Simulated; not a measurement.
**AlBH₂ (triplet): correlated methods under varied settings at distance B1–H3 = 1.195 Å**

What do other methods and options give for AlBH₂ (triplet) at this geometry, and how long do they take?

The runs use an electronic-structure code, Gaussian basis; the settings change from run to run.

16 further runs of the same task are left out: 1 for a mislabelled method, 12 that didn't finish, 3 set aside as unsound or not needed.

## Step 1: The geometry

The geometry derives from a PBE0/def2-TZVP stationary point (not a proven minimum). One bond is set to the value named and the two fragments are kept rigid.

4 atoms, charge 0, spin multiplicity 3.

Atoms are counted from 1 here; the program's logs count them from 0.

Bond lengths: B1–Al2 2.058 Å, B1–H3 1.195 Å, B1–H4 1.195 Å. Angles: Al2–B1–H3 115.6°, Al2–B1–H4 115.6°, H3–B1–H4 128.7°.

Geometry (Å):

```
atom    x (Å)     y (Å)     z (Å)
  B1  0.00000   0.00000   1.36889
 Al2  0.00000   0.00000  -0.68939
  H3  0.00000   1.07761   1.88592
  H4  0.00000  -1.07761   1.88592
```

## Step 2: BCCD(T) on UHF/6-31G

in.yaml reads:

```yaml
crystal:
  periodic: [false, false, false]
  atoms:
    - {symbol: B, position_ang: [0.000000, 0.000000, 1.368886]}
    - {symbol: Al, position_ang: [0.000000, 0.000000, -0.689391]}
    - {symbol: H, position_ang: [0.000000, 1.077612, 1.885924]}
    - {symbol: H, position_ang: [0.000000, -1.077612, 1.885924]}
basis:
  gaussian: {orbitals: 6-31G}
magnetization: {spin_polarized: true, initial_magnetization: 2}
correlation: {method: bccd_t, electrons: outside_noble_gas}
output: {forces: true}
```

Started as:

```
$ dft run in.yaml --threads 1 --pin off --events-out ev --progress --plain --max-ram 2393MiB
```

Log:

```text
Functional definition: HF
  name "HF"
  cite "Fock, Z. Phys. 61, 126 (1930) doi:10.1007/BF01340294"
  parent pbe
  exchange = exact_x
  correlation = 0
328 factors; integrals over basis functions are off by at most 2.5e-4 eV
mean field evaluation 1: about -7281.7220 eV, gradient 9.1e0 eV
mean field evaluation 2: about -7281.7224 eV, gradient 9.1e0 eV
mean field evaluation 4: about -7282.7736 eV, gradient 1.4e0 eV
mean field evaluation 8: about -7282.8828 eV, gradient 2.3e-1 eV
mean field evaluation 16: about -7282.8952 eV, gradient 2.4e-6 eV
mean field evaluation 32: about -7282.8952 eV, gradient 1.2e-4 eV
mean field evaluation 64: about -7282.7725 eV, gradient 1.8e0 eV
mean field evaluation 96: about -7280.4998 eV, gradient 2.1e-1 eV
mean field evaluation 128: about -7281.8937 eV, gradient 2.7e-2 eV
mean field evaluation 160: about -7279.7515 eV, gradient 1.8e0 eV
mean field evaluation 192: about -7279.2971 eV, gradient 4.2e-3 eV
mean field evaluation 224: about -7280.4150 eV, gradient 1.1e0 eV
mean field evaluation 256: about -7279.3127 eV, gradient 2.4e-1 eV
mean field -7282.89519339 eV, -267.6414618333 hartree, gradient 2.4e-6 eV, S^2 2.014369; 11 other end points of the search recorded, 0 dependent functions left out
determinant -7282.89519339 eV, -267.6414618333 hartree, with singles and doubles -7285.64114282 eV, -267.7423736137 hartree
determinant -7281.89373658 eV, -267.6046589745 hartree, with singles and doubles -7284.20655653 eV, -267.6896535401 hartree
determinant -7280.50609213 eV, -267.5536639814 hartree, with singles and doubles -7283.16995395 eV, -267.6515590979 hartree
determinant -7279.46735138 eV, -267.5154909629 hartree, with singles and doubles -7282.67912977 eV, -267.6335216417 hartree
6 core orbitals not correlated: weight in the atoms' cores, before any rotation towards them, 1.000 or more for the frozen orbitals, at most 0.000 for the correlated occupied ones
reference -7282.89519339 eV, -267.6414618333 hartree; 5, 3 occupied and 15, 17 virtual orbitals, 328 factors
second order -2.04989043 eV of doubles, -0.00000000 eV of singles
cycle   1  -2.74860409 eV  change   -2.7e-3 eV  update   1.0e-2
cycle   2  -2.74490318 eV  change    3.7e-3 eV  update   5.1e-3
cycle   3  -2.74362130 eV  change    1.3e-3 eV  update   3.7e-3
cycle   4  -2.74460761 eV  change   -9.9e-4 eV  update   1.7e-3
cycle   5  -2.74540344 eV  change   -8.0e-4 eV  update   5.2e-4
cycle   6  -2.74557827 eV  change   -1.7e-4 eV  update   1.4e-4
cycle   7  -2.74563772 eV  change   -5.9e-5 eV  update   4.4e-5
cycle   8  -2.74564881 eV  change   -1.1e-5 eV  update   1.3e-5
cycle   9  -2.74564956 eV  change   -7.6e-7 eV  update   4.3e-6
cycle  10  -2.74564958 eV  change   -1.4e-8 eV  update   1.2e-6
cycle  11  -2.74564953 eV  change    5.1e-8 eV  update   3.9e-7
perturbative correction -0.08365328 eV, -0.0030742012 hartree
the calculation of the forces begins
Total energy: -7285.72449619 eV, -267.7454367936 hartree
Atom 0 at     0.000000     0.000000     1.368886 Å, force    -0.000000    -0.000000     0.218424 eV/Å
Atom 1 at     0.000000     0.000000    -0.689391 Å, force    -0.000000     0.000000    -0.656820 eV/Å
Atom 2 at     0.000000     1.077612     1.885924 Å, force    -0.000000     0.163702     0.219198 eV/Å
Atom 3 at     0.000000    -1.077612     1.885924 Å, force     0.000000    -0.163702     0.219198 eV/Å
Dipole moment:     0.000000     0.000000    -0.374340 e Å
```

It took 1.5 s on 1 thread of Arm Neoverse V1, shared host.

From the report: ⟨S²⟩ of the determinant 2.014 (pure triplet: 2.00); correlation -2.8293 eV; largest double amplitude 0.11.

## Step 3: CCSD on ROHF/cc-pVDZ

Changes to in.yaml since step 2:

```diff
@@ -8,5 +8,5 @@
 basis:
-  gaussian: {orbitals: 6-31G}
-magnetization: {spin_polarized: true, initial_magnetization: 2}
-correlation: {method: bccd_t, electrons: outside_noble_gas}
-output: {forces: true}
+  gaussian: {orbitals: cc-pVDZ}
+magnetization: {spin_polarized: false, initial_magnetization: 2}
+correlation: {method: ccsd, electrons: valence}
+accuracy: high
```

The command is unchanged.

Log:

```text
Functional definition: HF
  name "HF"
  cite "Fock, Z. Phys. 61, 126 (1930) doi:10.1007/BF01340294"
  parent pbe
  exchange = exact_x
  correlation = 0
900 factors; integrals over basis functions are off by at most 3.5e-9 eV
mean field evaluation 1: about -7282.4753 eV, gradient 1.2e1 eV
mean field evaluation 2: about -7282.5053 eV, gradient 1.2e1 eV
mean field evaluation 4: about -7283.6192 eV, gradient 1.7e0 eV
mean field evaluation 8: about -7283.6605 eV, gradient 3.1e-1 eV
mean field evaluation 16: about -7283.6943 eV, gradient 4.6e-4 eV
mean field evaluation 32: about -7283.6769 eV, gradient 2.1e-1 eV
mean field evaluation 64: about -7282.7881 eV, gradient 5.8e-6 eV
mean field evaluation 96: about -7283.5872 eV, gradient 1.4e0 eV
mean field evaluation 128: about -7282.7881 eV, gradient 6.8e-4 eV
mean field evaluation 160: about -7273.7590 eV, gradient 3.6e0 eV
mean field evaluation 192: about -7280.9520 eV, gradient 3.3e0 eV
mean field evaluation 224: about -7279.1839 eV, gradient 9.4e-1 eV
mean field evaluation 256: about -7280.0199 eV, gradient 2.4e-3 eV
mean field evaluation 288: about -7280.0198 eV, gradient 7.7e-2 eV
mean field evaluation 320: about -7280.4864 eV, gradient 1.1e-2 eV
mean field -7283.69432843 eV, -267.6708295044 hartree, gradient 1.4e-8 eV, S^2 2.000000; 11 other end points of the search recorded, 0 dependent functions left out
mean field evaluation 352: about -7283.7569 eV, gradient 1.5e0 eV
mean field evaluation 384: about -7282.9041 eV, gradient 5.6e-1 eV
determinant -7283.69432843 eV, -267.6708295044 hartree, with singles and doubles -7288.01452078 eV, -267.8295936449 hartree
determinant -7282.78805301 eV, -267.6375244970 hartree, with singles and doubles -7286.61079967 eV, -267.7780078456 hartree
determinant -7281.03446188 eV, -267.5730812119 hartree, with singles and doubles -7285.62086016 eV, -267.7416282398 hartree
determinant -7280.48641904 eV, -267.5529410088 hartree, with singles and doubles -7285.16095341 eV, -267.7247269783 hartree
6 core orbitals not correlated: weight in the atoms' cores, before any rotation towards them, 1.000 or more for the frozen orbitals, at most 0.000 for the correlated occupied ones
reference -7283.69432843 eV, -267.6708295044 hartree; 5, 3 occupied and 31, 33 virtual orbitals, 900 factors
second order -3.41321810 eV of doubles, -0.05829087 eV of singles
cycle   1  -4.32076071 eV  change   -5.7e-4 eV  update   1.5e-3
cycle   2  -4.32101238 eV  change   -2.5e-4 eV  update   8.9e-4
cycle   3  -4.32101889 eV  change   -6.5e-6 eV  update   4.4e-4
cycle   4  -4.32088525 eV  change    1.3e-4 eV  update   1.5e-4
cycle   5  -4.32108022 eV  change   -1.9e-4 eV  update   7.0e-5
cycle   6  -4.32119755 eV  change   -1.2e-4 eV  update   3.1e-5
cycle   7  -4.32120826 eV  change   -1.1e-5 eV  update   1.2e-5
cycle   8  -4.32120628 eV  change    2.0e-6 eV  update   4.2e-6
cycle   9  -4.32120674 eV  change   -4.6e-7 eV  update   1.6e-6
cycle  10  -4.32120777 eV  change   -1.0e-6 eV  update   5.9e-7
cycle  11  -4.32120794 eV  change   -1.7e-7 eV  update   1.8e-7
cycle  12  -4.32120800 eV  change   -6.0e-8 eV  update   6.6e-8
cycle  13  -4.32120801 eV  change   -6.8e-9 eV  update   2.9e-8
cycle  14  -4.32120794 eV  change    6.9e-8 eV  update   7.7e-8
cycle  15  -4.32120792 eV  change    2.2e-8 eV  update   3.1e-8
cycle  16  -4.32120791 eV  change    2.8e-9 eV  update   8.3e-9
cycle  17  -4.32120791 eV  change    1.9e-9 eV  update   2.7e-9
cycle  18  -4.32120791 eV  change   -1.0e-9 eV  update  9.0e-10
cycle  19  -4.32120791 eV  change  -7.0e-11 eV  update  3.2e-10
Total energy: -7288.01553634 eV, -267.8296309662 hartree
```

Wall time 3.8 s (1 thread of Arm Neoverse V1, shared host).

From the report: correlation -4.3212 eV; T1 0.045; largest double amplitude 0.11.

## Step 4: NEVPT4(SD)(6,4)/6-31G

Changes to in.yaml since step 3:

```diff
@@ -8,5 +8,4 @@
 basis:
-  gaussian: {orbitals: cc-pVDZ}
+  gaussian: {orbitals: 6-31G}
 magnetization: {spin_polarized: false, initial_magnetization: 2}
-correlation: {method: ccsd, electrons: valence}
-accuracy: high
+correlation: {method: fic_nevpt4_sd, electrons: outside_noble_gas, active_space: {window: {electrons: 6, orbitals: 4}}}
```

Launched as before.

Log:

```text
Functional definition: HF
  name "HF"
  cite "Fock, Z. Phys. 61, 126 (1930) doi:10.1007/BF01340294"
  parent pbe
  exchange = exact_x
  correlation = 0
328 factors; integrals over basis functions are off by at most 2.5e-4 eV
mean field evaluation 1: about -7281.8986 eV, gradient 9.8e0 eV
mean field evaluation 2: about -7281.8985 eV, gradient 9.8e0 eV
mean field evaluation 4: about -7282.6776 eV, gradient 1.7e0 eV
mean field evaluation 8: about -7282.8243 eV, gradient 2.5e-1 eV
mean field evaluation 16: about -7281.4008 eV, gradient 5.4e0 eV
mean field evaluation 32: about -7282.2586 eV, gradient 2.6e0 eV
mean field -7282.82699136 eV, -267.6389554552 hartree, gradient 2.5e-6 eV, S^2 2.000000; 7 other end points of the search recorded, 0 dependent functions left out
reference -7282.82699136 eV, -267.6389554552 hartree; 11, 9 occupied and 15, 17 virtual orbitals, 328 factors
state -7282.82699136 eV, -267.6389554552 hartree
state -7282.82699136 eV, -267.6389554552 hartree; corrected -7285.46916121 eV, -267.7360534063 hartree
WARN: 2 active orbitals are nearly empty or full. The corrections depend on them more than the energy does, and are more stable in an active space without them
Total energy: -7285.46916121 eV, -267.7360534063 hartree
```

It took 0.81 s on 1 thread of Arm Neoverse V1, shared host.

From the report: 4 determinants; active occupations 2.00, 2.00, 1.00, 1.00. The report marks this result as in doubt.

## Step 5: MRCISD+Q(relaxed)(8,7)/STO-3G

Changes to in.yaml since step 4:

```diff
@@ -8,4 +8,5 @@
 basis:
-  gaussian: {orbitals: 6-31G}
+  gaussian: {orbitals: STO-3G}
 magnetization: {spin_polarized: false, initial_magnetization: 2}
-correlation: {method: fic_nevpt4_sd, electrons: outside_noble_gas, active_space: {window: {electrons: 6, orbitals: 4}}}
+correlation: {method: fic_mrcisd_q_relaxed, electrons: outside_noble_gas, active_space: {window: {electrons: 8, orbitals: 7}}}
+accuracy: high
```

Same command.

Log:

```text
Functional definition: HF
  name "HF"
  cite "Fock, Z. Phys. 61, 126 (1930) doi:10.1007/BF01340294"
  parent pbe
  exchange = exact_x
  correlation = 0
265 factors; integrals over basis functions are off by at most 5.5e-9 eV
mean field evaluation 1: about -7193.5049 eV, gradient 1.2e1 eV
mean field evaluation 2: about -7193.5197 eV, gradient 1.2e1 eV
mean field evaluation 4: about -7194.5454 eV, gradient 1.8e0 eV
mean field evaluation 8: about -7194.5742 eV, gradient 1.0e-2 eV
mean field evaluation 16: about -7192.4643 eV, gradient 1.6e0 eV
mean field evaluation 32: about -7190.5906 eV, gradient 1.4e1 eV
mean field -7194.57419172 eV, -264.3957248880 hartree, gradient 8.6e-8 eV, S^2 2.000000; 3 other end points of the search recorded, 0 dependent functions left out
reference -7194.57419172 eV, -264.3957248880 hartree; 11, 9 occupied and 5, 7 virtual orbitals, 265 factors
state -7195.65659231 eV, -264.4355023760 hartree
contracted CI cycle   1: correlation 0.00000000 eV, 0.0000000000 hartree, residual 7.19e0 eV
contracted CI cycle   2: correlation -1.21670837 eV, -0.0447132077 hartree, residual 1.89e0 eV
contracted CI cycle   3: correlation -1.30669015 eV, -0.0480199772 hartree, residual 5.46e-1 eV
contracted CI cycle   4: correlation -1.31511454 eV, -0.0483295678 hartree, residual 2.54e-1 eV
contracted CI cycle   5: correlation -1.31734298 eV, -0.0484114617 hartree, residual 1.11e-1 eV
contracted CI cycle   6: correlation -1.31768250 eV, -0.0484239388 hartree, residual 4.43e-2 eV
contracted CI cycle   7: correlation -1.31772984 eV, -0.0484256783 hartree, residual 1.34e-2 eV
contracted CI cycle   8: correlation -1.31773445 eV, -0.0484258479 hartree, residual 5.38e-3 eV
contracted CI cycle   9: correlation -1.31773519 eV, -0.0484258749 hartree, residual 2.19e-3 eV
contracted CI cycle  10: correlation -1.31773531 eV, -0.0484258794 hartree, residual 6.14e-4 eV
contracted CI cycle  11: correlation -1.31773532 eV, -0.0484258797 hartree, residual 2.19e-4 eV
contracted CI cycle  12: correlation -1.31773532 eV, -0.0484258798 hartree, residual 8.48e-5 eV
contracted CI cycle  13: correlation -1.31773532 eV, -0.0484258798 hartree, residual 2.86e-5 eV
contracted CI cycle  14: correlation -1.31773532 eV, -0.0484258798 hartree, residual 9.69e-6 eV
contracted CI cycle  15: correlation -1.31773532 eV, -0.0484258798 hartree, residual 3.25e-6 eV
state -7195.65659231 eV, -264.4355023760 hartree; corrected -7197.02626399 eV, -264.4858368822 hartree
Total energy: -7197.02626399 eV, -264.4858368822 hartree
```

Wall time 2.4 s (1 thread of Arm Neoverse V1, shared host).

From the report: 304 determinants; active occupations 2.00, 2.00, 1.94, 1.01, 0.97, 0.05, 0.02.

## Step 6: NEVPT2(2,7)/6-31G

in.yaml reads:

```yaml
crystal:
  periodic: [false, false, false]
  atoms:
    - {symbol: B, position_ang: [0.000000, 0.000000, 1.368886]}
    - {symbol: Al, position_ang: [0.000000, 0.000000, -0.689391]}
    - {symbol: H, position_ang: [0.000000, 1.077612, 1.885924]}
    - {symbol: H, position_ang: [0.000000, -1.077612, 1.885924]}
basis:
  gaussian: {orbitals: 6-31G}
magnetization: {spin_polarized: false, initial_magnetization: 2}
correlation: {method: sc_nevpt2, electrons: all, active_space: {window: {electrons: 2, orbitals: 7}, states: [{multiplicity: 3, weights: [1, 1]}]}}
output: {forces: true}
```

Same command.

Log:

```text
Functional definition: HF
  name "HF"
  cite "Fock, Z. Phys. 61, 126 (1930) doi:10.1007/BF01340294"
  parent pbe
  exchange = exact_x
  correlation = 0
561 factors; integrals over basis functions are off by at most 1.6e-7 eV
mean field evaluation 1: about -7281.8986 eV, gradient 9.8e0 eV
mean field evaluation 2: about -7281.8985 eV, gradient 9.8e0 eV
mean field evaluation 4: about -7282.6776 eV, gradient 1.7e0 eV
mean field evaluation 8: about -7282.8244 eV, gradient 2.5e-1 eV
mean field evaluation 16: about -7281.4009 eV, gradient 5.4e0 eV
mean field evaluation 32: about -7282.2698 eV, gradient 2.6e0 eV
mean field -7282.82703964 eV, -267.6389572294 hartree, gradient 2.8e-6 eV, S^2 2.000000; 7 other end points of the search recorded, 0 dependent functions left out
reference -7282.82703964 eV, -267.6389572294 hartree; 11, 9 occupied and 15, 17 virtual orbitals, 561 factors
state -7282.88215445 eV, -267.6409826612 hartree
state -7281.87515828 eV, -267.6039762344 hartree
state -7282.88215445 eV, -267.6409826612 hartree; corrected -7285.03686718 eV, -267.7201668936 hartree
state -7281.87515828 eV, -267.6039762344 hartree; corrected -7283.79640365 eV, -267.6745806996 hartree
the calculation of the forces begins
Total energy: -7284.41663542 eV, -267.6973737966 hartree
Atom 0 at     0.000000     0.000000     1.368886 Å, force     0.000000     0.000000     0.555079 eV/Å
Atom 1 at     0.000000     0.000000    -0.689391 Å, force     0.000000     0.000000    -1.304315 eV/Å
Atom 2 at     0.000000     1.077612     1.885924 Å, force    -0.000000    -0.178424     0.374618 eV/Å
Atom 3 at     0.000000    -1.077612     1.885924 Å, force    -0.000000     0.178424     0.374618 eV/Å
Dipole moment:     0.000000     0.000000    -0.106765 e Å
```

Run time: 1.8 s. Hardware: 1 thread of Arm Neoverse V1, shared host.

From the report: 12 determinants; active occupations (of the averaged states) 1.00, 0.50, 0.50, 0.00, 0.00, 0.00, 0.00.

## Step 7: NEVPT2(2,3)/6-31G

Changes to in.yaml since step 6:

```diff
@@ -10,3 +10,3 @@
 magnetization: {spin_polarized: false, initial_magnetization: 2}
-correlation: {method: sc_nevpt2, electrons: all, active_space: {window: {electrons: 2, orbitals: 7}, states: [{multiplicity: 3, weights: [1, 1]}]}}
+correlation: {method: sc_nevpt2, electrons: all, active_space: {window: {electrons: 2, orbitals: 3}, states: [{multiplicity: 3, weights: [0.5, 1]}]}}
 output: {forces: true}
```

The command is unchanged.

Log:

```text
Functional definition: HF
  name "HF"
  cite "Fock, Z. Phys. 61, 126 (1930) doi:10.1007/BF01340294"
  parent pbe
  exchange = exact_x
  correlation = 0
561 factors; integrals over basis functions are off by at most 1.6e-7 eV
mean field evaluation 1: about -7281.8986 eV, gradient 9.8e0 eV
mean field evaluation 2: about -7281.8985 eV, gradient 9.8e0 eV
mean field evaluation 4: about -7282.6776 eV, gradient 1.7e0 eV
mean field evaluation 8: about -7282.8244 eV, gradient 2.5e-1 eV
mean field evaluation 16: about -7281.4009 eV, gradient 5.4e0 eV
mean field evaluation 32: about -7282.2698 eV, gradient 2.6e0 eV
mean field -7282.82703964 eV, -267.6389572294 hartree, gradient 2.8e-6 eV, S^2 2.000000; 7 other end points of the search recorded, 0 dependent functions left out
reference -7282.82703964 eV, -267.6389572294 hartree; 11, 9 occupied and 15, 17 virtual orbitals, 561 factors
state -7282.76590375 eV, -267.6367105267 hartree
state -7281.86333694 eV, -267.6035418082 hartree
state -7282.76590375 eV, -267.6367105267 hartree; corrected -7284.90561373 eV, -267.7153434184 hartree
state -7281.86333694 eV, -267.6035418082 hartree; corrected -7283.75216930 eV, -267.6729551174 hartree
the calculation of the forces begins
Total energy: -7284.13665078 eV, -267.6870845510 hartree
Atom 0 at     0.000000     0.000000     1.368886 Å, force    -0.000000    -0.000000     0.782978 eV/Å
Atom 1 at     0.000000     0.000000    -0.689391 Å, force    -0.000000     0.000000    -1.703853 eV/Å
Atom 2 at     0.000000     1.077612     1.885924 Å, force     0.000000    -0.218622     0.460437 eV/Å
Atom 3 at     0.000000    -1.077612     1.885924 Å, force    -0.000000     0.218622     0.460437 eV/Å
Dipole moment:    -0.000000     0.000000     0.005998 e Å
```

Run time: 0.87 s. Hardware: 1 thread of Arm Neoverse V1, shared host.

From the report: 2 determinants; active occupations (of the averaged states) 1.00, 0.67, 0.33.

## Step 8: MP2 on UHF/def2-mTZVP

in.yaml reads:

```yaml
crystal:
  periodic: [false, false, false]
  atoms:
    - {symbol: B, position_ang: [0.000000, 0.000000, 1.368886]}
    - {symbol: Al, position_ang: [0.000000, 0.000000, -0.689391]}
    - {symbol: H, position_ang: [0.000000, 1.077612, 1.885924]}
    - {symbol: H, position_ang: [0.000000, -1.077612, 1.885924]}
basis:
  gaussian: {orbitals: def2-mTZVP}
magnetization: {spin_polarized: true, initial_magnetization: 2}
correlation: {method: mp2, electrons: all}
accuracy: high
```

Launched as before.

Log:

```text
Functional definition: HF
  name "HF"
  cite "Fock, Z. Phys. 61, 126 (1930) doi:10.1007/BF01340294"
  parent pbe
  exchange = exact_x
  correlation = 0
895 factors; integrals over basis functions are off by at most 3.8e-9 eV
mean field evaluation 1: about -7282.0902 eV, gradient 1.2e1 eV
mean field evaluation 2: about -7282.1435 eV, gradient 1.2e1 eV
mean field evaluation 4: about -7283.8012 eV, gradient 1.6e0 eV
mean field evaluation 8: about -7283.8712 eV, gradient 3.0e-1 eV
mean field evaluation 16: about -7283.8911 eV, gradient 3.1e-8 eV
mean field evaluation 32: about -7282.9314 eV, gradient 2.1e-8 eV
mean field evaluation 64: about -7282.9188 eV, gradient 7.9e-1 eV
mean field -7283.89105718 eV, -267.6780591527 hartree, gradient 1.5e-8 eV, S^2 2.022588; 8 other end points of the search recorded, 0 dependent functions left out
reference -7283.89105718 eV, -267.6780591527 hartree; 11, 9 occupied and 36, 38 virtual orbitals, 895 factors
second order -5.36865175 eV of doubles, -0.00000000 eV of singles
Total energy: -7289.25970893 eV, -267.8753534654 hartree
```

It took 1.1 s on 1 thread of Arm Neoverse V1, shared host.

From the report: ⟨S²⟩ of the determinant 2.023 (pure triplet: 2.00).

[end of part 1 of 2]
